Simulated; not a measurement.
With plane-wave PAW PBE+D3(BJ), Tl in the hcp (Mg type) structure (P6_3/mmc) relaxes to a = 3.493 Å, c = 5.589 Å. Tl has 12 nearest neighbours from 3.45 Å (anticuboctahedral).

Electronic character: metallic (no gap).

An equation-of-state fit gives a bulk modulus of 32.2 GPa.

Measured, for comparison: V (Å³/atom) 27.99 [static lattice; 0 K; as given in K. Lejaeghere, V. Van Speybroeck, G. Van Oost et al., Critical reviews in solid state and materials sciences (2013), arXiv:1204.2733] against 29.54; B₀ (GPa) 37.4 [static lattice; 0 K; as given in K. Lejaeghere, V. Van Speybroeck, G. Van Oost et al., Critical reviews in solid state and materials sciences (2013), arXiv:1204.2733] against 32.2. The calculation is for a static lattice.

The cell was relaxed with PBE+D3(BJ) under the symmetry of its start. The pairwise dispersion correction was not fitted to metals. Axis ratios of metals converge slowly with the k-mesh, so a and c are less sure than the volume. Scalar-relativistic: spin–orbit coupling is off unless named, which matters more the heavier the elements.

Potentials: the later of the program's two PAW sets.
